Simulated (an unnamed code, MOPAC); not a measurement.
Band gap of rutile SnO2: levels of theory against measurement

Reference value: 3.81 eV (measured, zero-point renormalisation of 215 meV (computed, non-adiabatic AHC, without the lattice-expansion part) added back here to the 1.8 K gap of; inputs from Miglio et al. (2020), arXiv:2011.12765).

| level (code) | value (eV) | cell (Å³/atom) | error (eV) |
|---|---|---|---|
| AM1 semi-empirical Hartree-Fock (MOPAC) | 9.81 | 13.25 | +6.00 |
| MNDO semi-empirical Hartree-Fock (MOPAC) | 5.96 | 12.14 | +2.15 |
| PM3 semi-empirical Hartree-Fock (MOPAC) | 8.26 | 12.18 | +4.45 |
| PM6 semi-empirical Hartree-Fock (MOPAC) | 6.11 | 14.14 | +2.30 |
| PM7 semi-empirical Hartree-Fock (MOPAC) | 9.57 | 11.47 | +5.76 |
| LDA+SOC (unnamed code) | 1.12 (direct) | 11.92 | -2.69 |
| PBE+SOC (unnamed code) | 1.26 (direct) | 11.92 | -2.55 |
| PBEsol+SOC (unnamed code) | 1.16 (direct) | 11.92 | -2.65 |
| r²SCAN+SOC (unnamed code) | 1.94 (direct) | 11.92 | -1.87 |
| HSE06+SOC (unnamed code) | 3.02 (direct) | 11.92 | -0.79 |
| PBE0+SOC (unnamed code) | 3.73 (direct) | 11.92 | -0.08 |
| G0W0@HSE06+SOC (unnamed code) | 4.00 | 11.92 | +0.19 |
| G0W0@PBE+SOC (unnamed code) | 2.99 | 11.92 | -0.82 |

Leaving aside AM1 semi-empirical Hartree-Fock (MOPAC) (doubt noted below), MNDO semi-empirical Hartree-Fock (MOPAC) (doubt noted below), PM3 semi-empirical Hartree-Fock (MOPAC) (doubt noted below), PM6 semi-empirical Hartree-Fock (MOPAC) (doubt noted below), PM7 semi-empirical Hartree-Fock (MOPAC) (doubt noted below): Once the reference is moved by up to 0.10 eV (a margin picked here for doubts on the reference and the settings) and values within 0.03 eV count as equal, the nearest can be PBE0+SOC (-0.08 eV) or G0W0@HSE06+SOC (+0.19 eV). Among them LDA+SOC (-2.69 eV) misses by most. Within 0.5 eV: PBE0+SOC, G0W0@HSE06+SOC.

Semilocal Kohn–Sham gaps run low as a rule, and all computed gaps are for a static lattice, while measured ones hold electron–phonon shifts unless said otherwise. Spin–orbit coupling is included only where a level's name says +SOC; with heavier elements it mostly lowers gaps and can invert bands.  AM1 semi-empirical Hartree-Fock (MOPAC), MNDO semi-empirical Hartree-Fock (MOPAC), PM3 semi-empirical Hartree-Fock (MOPAC), PM6 semi-empirical Hartree-Fock (MOPAC), PM7 semi-empirical Hartree-Fock (MOPAC): the gap is read on the k mesh or supercell of the run alone and can be too large. AM1 semi-empirical Hartree-Fock (MOPAC), MNDO semi-empirical Hartree-Fock (MOPAC), PM3 semi-empirical Hartree-Fock (MOPAC), PM6 semi-empirical Hartree-Fock (MOPAC), PM7 semi-empirical Hartree-Fock (MOPAC): the method was fitted mainly to molecules. AM1 semi-empirical Hartree-Fock (MOPAC), MNDO semi-empirical Hartree-Fock (MOPAC), PM3 semi-empirical Hartree-Fock (MOPAC), PM6 semi-empirical Hartree-Fock (MOPAC), PM7 semi-empirical Hartree-Fock (MOPAC): gaps of these semi-empirical methods are Hartree–Fock-like level differences, and their formation enthalpies are fitted 298 K values. G0W0@HSE06+SOC, G0W0@PBE+SOC: filled d or f shells below the valence bands can shift G0W0 gaps through exchange with them, which wasn't tested here. G0W0@HSE06+SOC: GW on a hybrid start was not checked against another program. G0W0@HSE06+SOC, G0W0@PBE+SOC: spin–orbit coupling enters as the shift of the gap found with a semilocal functional. Values are at the measured cell (atoms relaxed with PBEsol); AM1 semi-empirical Hartree-Fock (MOPAC) at the level's own relaxed cell; MNDO semi-empirical Hartree-Fock (MOPAC) at the level's own relaxed cell; PM3 semi-empirical Hartree-Fock (MOPAC) at the level's own equilibrium cell; PM6 semi-empirical Hartree-Fock (MOPAC) at the level's own relaxed cell; PM7 semi-empirical Hartree-Fock (MOPAC) at the level's own equilibrium cell. Cutoffs and k meshes differ between the levels. The unnamed code's density-functional and Hartree–Fock values are scalar-relativistic unless marked +SOC, with PAW data made under PBE.

Differences are worked out from the printed values.

The unnamed code is an electronic-structure program.
